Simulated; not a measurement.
# PH₂+ (triplet): correlated methods under varied settings at a displaced geometry (v2)

What do other methods and options give for PH₂+ (triplet) at this geometry, and how long do they take?

Method: the settings change from run to run; program: unnamed code, Gaussian basis.

15 further runs of the same task are left out: 6 that didn't finish, 9 set aside as unsound or not needed. Runs told in other sessions of the task aren't counted.

## Step 1: The system

The geometry is a PBE0/def2-TZVP stationary point (not a proven minimum) with its atoms shifted at random (size 0.100 Å).

3 atoms, charge 1, spin multiplicity 3.

Atoms are counted from 1 here; the program's logs count them from 0.

Bond lengths: P1–H2 1.420 Å, P1–H3 1.410 Å. Angles: H2–P1–H3 121.8°.

## Step 2: CCSD(T)/6-31G

The input, in.yaml:

```yaml
crystal:
  periodic: [false, false, false]
  atoms:
    - {symbol: P, position_ang: [0.007734, -0.041334, -0.000459]}
    - {symbol: H, position_ang: [-0.157140, 0.651305, -1.228583]}
    - {symbol: H, position_ang: [-0.080520, 0.618881, 1.242673]}
basis:
  gaussian: {orbitals: 6-31G, fitting: {mean_field: def2-universal-jkfit}}
total_charge: 1
magnetization: {spin_polarized: true, initial_magnetization: 2}
hamiltonian: {xc: {name: B3LYP}}
correlation: {method: ccsd_t, electrons: outside_noble_gas}
output: {forces: true}
```

Command:

```sh
$ dft run in.yaml --threads 1 --pin off --events-out ev --progress --plain --max-ram 2393MiB
```

Standard output:

```text
Functional definition: B3LYP
  name "B3LYP"
  cite "Stephens, Devlin, Chabalowski & Frisch, J. Phys. Chem. 98, 11623 (1994) doi:10.1021/j100096a001"
  cite "Becke, Phys. Rev. A 38, 3098 (1988) doi:10.1103/PhysRevA.38.3098"
  cite "Lee, Yang & Parr, Phys. Rev. B 37, 785 (1988) doi:10.1103/PhysRevB.37.785"
  cite "Vosko, Wilk & Nusair, Can. J. Phys. 58, 1200 (1980) doi:10.1139/p80-159"
  parameter a0 = 0.2
  parameter ax = 0.72
  parameter ac = 0.81
  exchange = (1 - a0 - ax)*slater_x + ax*b88_x + a0*exact_x
  correlation = (1 - ac)*vwn_rpa_c + ac*lyp_c
164 factors; integrals over basis functions are off by at most 9.0e-2 eV
mean field evaluation 1: about -9308.4419 eV, gradient 6.6e0 eV
mean field evaluation 2: about -9308.4427 eV, gradient 6.6e0 eV
mean field evaluation 4: about -9308.8018 eV, gradient 2.7e-1 eV
mean field evaluation 8: about -9308.8030 eV, gradient 1.4e-3 eV
mean field -9308.80297482 eV, -342.0921995913 hartree, gradient 3.0e-6 eV, S^2 2.001304; 0 other end points of the search recorded, 0 dependent functions left out
5 core orbitals not correlated: weight in the atoms' cores, before any rotation towards them, 1.000 or more for the frozen orbitals, at most 0.000 for the correlated occupied ones
reference -9291.81890689 eV, -341.4680466070 hartree; 4, 2 occupied and 8, 10 virtual orbitals, 164 factors
second order -0.99719753 eV of doubles, -0.06093671 eV of singles
cycle   1  -1.33385547 eV  change   -2.8e-1 eV  update   4.4e-2
cycle   2  -1.47394798 eV  change   -1.4e-1 eV  update   1.8e-2
cycle   3  -1.48151869 eV  change   -7.6e-3 eV  update   5.0e-3
cycle   4  -1.48440459 eV  change   -2.9e-3 eV  update   1.8e-3
cycle   5  -1.48406739 eV  change    3.4e-4 eV  update   5.1e-4
cycle   6  -1.48409745 eV  change   -3.0e-5 eV  update   1.7e-4
cycle   7  -1.48418269 eV  change   -8.5e-5 eV  update   4.5e-5
cycle   8  -1.48415463 eV  change    2.8e-5 eV  update   1.1e-5
cycle   9  -1.48416398 eV  change   -9.4e-6 eV  update   2.9e-6
cycle  10  -1.48416194 eV  change    2.0e-6 eV  update   9.9e-7
perturbative correction -0.01214547 eV, -0.0004463379 hartree
the calculation of the forces begins
mean field evaluation 16: about -9291.8189 eV, gradient 6.2e0 eV
Total energy: -9293.31521430 eV, -341.5230348902 hartree
Atom 0 at     0.007734    -0.041334    -0.000459 Å, force     0.030003    -0.188300    -0.185274 eV/Å
Atom 1 at    -0.157140     0.651305    -1.228583 Å, force    -0.017003     0.048833    -0.275024 eV/Å
Atom 2 at    -0.080520     0.618881     1.242673 Å, force    -0.013000     0.139467     0.460298 eV/Å
Dipole moment:    -0.017763     0.094863     0.000568 e Å
```

Wall time 0.88 s (1 thread of Arm Neoverse V1, shared host).

From the report: ⟨S²⟩ of the determinant 2.001 (pure triplet: 2.00); correlation -1.4963 eV; T1 0.021; largest double amplitude 0.06. The orbitals are Kohn-Sham ones, so correlation energy and T1 don't compare with those on Hartree-Fock orbitals.

## Step 3: CCSD(T) on ROHF/cc-pVTZ

The input, in.yaml:

```yaml
crystal:
  periodic: [false, false, false]
  atoms:
    - {symbol: P, position_ang: [0.007734, -0.041334, -0.000459]}
    - {symbol: H, position_ang: [-0.157140, 0.651305, -1.228583]}
    - {symbol: H, position_ang: [-0.080520, 0.618881, 1.242673]}
basis:
  gaussian: {orbitals: cc-pVTZ}
total_charge: 1
magnetization: {spin_polarized: false, initial_magnetization: 2}
correlation: {method: ccsd_t, electrons: outside_noble_gas, diis_vectors: 1}
```

The command is unchanged.

Standard output:

```text
Functional definition: HF
  name "HF"
  cite "Fock, Z. Phys. 61, 126 (1930) doi:10.1007/BF01340294"
  parent pbe
  exchange = exact_x
  correlation = 0
340 factors; integrals over basis functions are off by at most 9.9e-4 eV
mean field evaluation 1: about -9293.1850 eV, gradient 8.4e0 eV
mean field evaluation 2: about -9293.1892 eV, gradient 8.4e0 eV
mean field evaluation 4: about -9293.7734 eV, gradient 7.7e-1 eV
mean field evaluation 8: about -9293.7836 eV, gradient 1.0e-3 eV
mean field evaluation 16: about -9293.7836 eV, gradient 3.0e-6 eV
mean field -9293.78362305 eV, -341.5402485945 hartree, gradient 3.0e-6 eV, S^2 2.000000; 0 other end points of the search recorded, 0 dependent functions left out
5 core orbitals not correlated: weight in the atoms' cores, before any rotation towards them, 1.000 or more for the frozen orbitals, at most 0.000 for the correlated occupied ones
reference -9293.78362305 eV, -341.5402485945 hartree; 4, 2 occupied and 53, 55 virtual orbitals, 340 factors
second order -2.78221556 eV of doubles, -0.05144328 eV of singles
cycle   1  -3.28139844 eV  change   -4.5e-1 eV  update   5.0e-2
cycle   2  -3.45676662 eV  change   -1.8e-1 eV  update   2.1e-2
cycle   3  -3.46958647 eV  change   -1.3e-2 eV  update   6.8e-3
cycle   4  -3.47002375 eV  change   -4.4e-4 eV  update   2.9e-3
cycle   5  -3.46827455 eV  change    1.7e-3 eV  update   9.3e-4
cycle   6  -3.46744413 eV  change    8.3e-4 eV  update   3.8e-4
cycle   7  -3.46716184 eV  change    2.8e-4 eV  update   1.5e-4
cycle   8  -3.46705889 eV  change    1.0e-4 eV  update   7.1e-5
cycle   9  -3.46700396 eV  change    5.5e-5 eV  update   3.7e-5
cycle  10  -3.46698567 eV  change    1.8e-5 eV  update   1.9e-5
cycle  11  -3.46697943 eV  change    6.2e-6 eV  update   9.0e-6
cycle  12  -3.46698052 eV  change   -1.1e-6 eV  update   3.7e-6
perturbative correction -0.10151503 eV, -0.0037306087 hartree
Total energy: -9297.35211861 eV, -341.6713883871 hartree
```

Run time: 1.8 s. Hardware: 1 thread of Arm Neoverse V1, shared host.

From the report: correlation -3.5685 eV; T1 0.023; largest double amplitude 0.04.

## Step 4: HF (ROHF)/def2-SVPD

Edit in.yaml of step 3 so:

```diff
@@ -7,5 +7,6 @@
 basis:
-  gaussian: {orbitals: cc-pVTZ}
+  gaussian: {orbitals: def2-SVPD}
 total_charge: 1
 magnetization: {spin_polarized: false, initial_magnetization: 2}
-correlation: {method: ccsd_t, electrons: outside_noble_gas, diis_vectors: 1}
+hamiltonian: {xc: hf}
+output: {forces: true, orbitals: {seedname: orbitals}}
```

Same command.

Standard output:

```text
Functional definition: HF
  name "HF"
  cite "Fock, Z. Phys. 61, 126 (1930) doi:10.1007/BF01340294"
  parent pbe
  exchange = exact_x
  correlation = 0
377 factors; integrals over basis functions are off by at most 9.6e-4 eV
mean field evaluation 1: about -9290.0147 eV, gradient 7.4e0 eV
mean field evaluation 2: about -9290.0146 eV, gradient 7.4e0 eV
mean field evaluation 4: about -9290.5256 eV, gradient 5.9e-1 eV
mean field evaluation 8: about -9290.5308 eV, gradient 4.4e-4 eV
mean field -9290.53080716 eV, -341.4207098154 hartree, gradient 2.5e-5 eV, S^2 2.000000; 0 other end points of the search recorded, 0 dependent functions left out
the calculation of the forces begins
reference -9290.53080716 eV, -341.4207098154 hartree; 9, 7 occupied and 31, 33 virtual orbitals, 377 factors
Total energy: -9290.53080716 eV, -341.4207098154 hartree
Atom 0 at     0.007734    -0.041334    -0.000459 Å, force    -0.052615     0.253032    -0.181854 eV/Å
Atom 1 at    -0.157140     0.651305    -1.228583 Å, force     0.045510    -0.181179     0.404700 eV/Å
Atom 2 at    -0.080520     0.618881     1.242673 Å, force     0.007106    -0.071853    -0.222846 eV/Å
Dipole moment:    -0.017328     0.092396    -0.000391 e Å
```

Wall time 0.3 s (1 thread of Arm Neoverse V1, shared host).

## Step 5: BCCD on ROHF/def2-TZVP

Edit in.yaml of step 4 so:

```diff
@@ -7,6 +7,6 @@
 basis:
-  gaussian: {orbitals: def2-SVPD}
+  gaussian: {orbitals: def2-TZVP}
 total_charge: 1
 magnetization: {spin_polarized: false, initial_magnetization: 2}
-hamiltonian: {xc: hf}
-output: {forces: true, orbitals: {seedname: orbitals}}
+correlation: {method: bccd, electrons: outside_noble_gas}
+output: {forces: true}
```

Same command.

Standard output:

```text
Functional definition: HF
  name "HF"
  cite "Fock, Z. Phys. 61, 126 (1930) doi:10.1007/BF01340294"
  parent pbe
  exchange = exact_x
  correlation = 0
312 factors; integrals over basis functions are off by at most 8.3e-4 eV
mean field evaluation 1: about -9293.0120 eV, gradient 8.8e0 eV
mean field evaluation 2: about -9293.0292 eV, gradient 8.8e0 eV
mean field evaluation 4: about -9293.6292 eV, gradient 9.1e-1 eV
mean field evaluation 8: about -9293.6436 eV, gradient 2.9e-3 eV
mean field evaluation 16: about -9293.6124 eV, gradient 2.2e-1 eV
mean field -9293.64356705 eV, -341.5351016312 hartree, gradient 3.2e-6 eV, S^2 2.000000; 0 other end points of the search recorded, 0 dependent functions left out
5 core orbitals not correlated: weight in the atoms' cores, before any rotation towards them, 1.000 or more for the frozen orbitals, at most 0.000 for the correlated occupied ones
reference -9293.64356705 eV, -341.5351016312 hartree; 4, 2 occupied and 40, 42 virtual orbitals, 312 factors
second order -2.60460943 eV of doubles, -0.04993340 eV of singles
cycle   1  -3.13671861 eV  change   -4.8e-1 eV  update   5.2e-2
cycle   2  -3.31095496 eV  change   -1.7e-1 eV  update   2.2e-2
cycle   3  -3.31626534 eV  change   -5.3e-3 eV  update   7.8e-3
cycle   4  -3.31475709 eV  change    1.5e-3 eV  update   2.2e-3
cycle   5  -3.31420167 eV  change    5.6e-4 eV  update   7.8e-4
cycle   6  -3.31421469 eV  change   -1.3e-5 eV  update   2.1e-4
cycle   7  -3.31429823 eV  change   -8.4e-5 eV  update   5.5e-5
cycle   8  -3.31430040 eV  change   -2.2e-6 eV  update   1.7e-5
cycle   9  -3.31429454 eV  change    5.9e-6 eV  update   6.3e-6
cycle  10  -3.31429770 eV  change   -3.2e-6 eV  update   2.6e-6
the calculation of the forces begins
mean field evaluation 32: about -9293.6436 eV, gradient 3.2e-6 eV
Total energy: -9296.95786474 eV, -341.6568998250 hartree
Atom 0 at     0.007734    -0.041334    -0.000459 Å, force    -0.025689     0.110919    -0.171673 eV/Å
Atom 1 at    -0.157140     0.651305    -1.228583 Å, force     0.024482    -0.103956     0.175088 eV/Å
Atom 2 at    -0.080520     0.618881     1.242673 Å, force     0.001207    -0.006963    -0.003416 eV/Å
Dipole moment:    -0.020137     0.107387    -0.000370 e Å
```

Wall time 2.8 s (1 thread of Arm Neoverse V1, shared host).

From the report: correlation -3.3143 eV; largest double amplitude 0.04.

## Step 6: NEVPT2(16,9)/STO-3G

Edit in.yaml of step 5 so:

```diff
@@ -7,6 +7,5 @@
 basis:
-  gaussian: {orbitals: def2-TZVP}
+  gaussian: {orbitals: STO-3G}
 total_charge: 1
 magnetization: {spin_polarized: false, initial_magnetization: 2}
-correlation: {method: bccd, electrons: outside_noble_gas}
-output: {forces: true}
+correlation: {method: sc_nevpt2, electrons: all, active_space: {window: {electrons: 16, orbitals: 9}, states: [{multiplicity: 3, weights: [1, 1]}], root: 0}}
```

The command is unchanged.

Standard output:

```text
Functional definition: HF
  name "HF"
  cite "Fock, Z. Phys. 61, 126 (1930) doi:10.1007/BF01340294"
  parent pbe
  exchange = exact_x
  correlation = 0
162 factors; integrals over basis functions are off by at most 2.2e-8 eV
mean field evaluation 1: about -9191.1147 eV, gradient 3.6e0 eV
mean field evaluation 2: about -9191.1132 eV, gradient 3.6e0 eV
mean field evaluation 4: about -9191.3214 eV, gradient 1.4e-1 eV
mean field evaluation 8: about -9191.3215 eV, gradient 1.9e-6 eV
mean field -9191.32150019 eV, -337.7748350306 hartree, gradient 1.9e-6 eV, S^2 2.000000; 0 other end points of the search recorded, 0 dependent functions left out
reference -9191.32150019 eV, -337.7748350306 hartree; 9, 7 occupied and 2, 4 virtual orbitals, 162 factors
state -9191.24786025 eV, -337.7721288127 hartree
state -9184.39352753 eV, -337.5202367311 hartree
state -9191.24786025 eV, -337.7721288127 hartree; corrected -9191.60436430 eV, -337.7852300947 hartree
state -9184.39352753 eV, -337.5202367311 hartree; corrected -9184.79519455 eV, -337.5349977219 hartree
Total energy: -9191.60436430 eV, -337.7852300947 hartree
```

Run time: 0.22 s. Hardware: 1 thread of Arm Neoverse V1, shared host.

From the report: 28 determinants; active occupations (of the averaged states) 2.00, 2.00, 2.00, 2.00, 2.00, 2.00, 1.50, 1.50, 1.00.

[end of part 1 of 2]
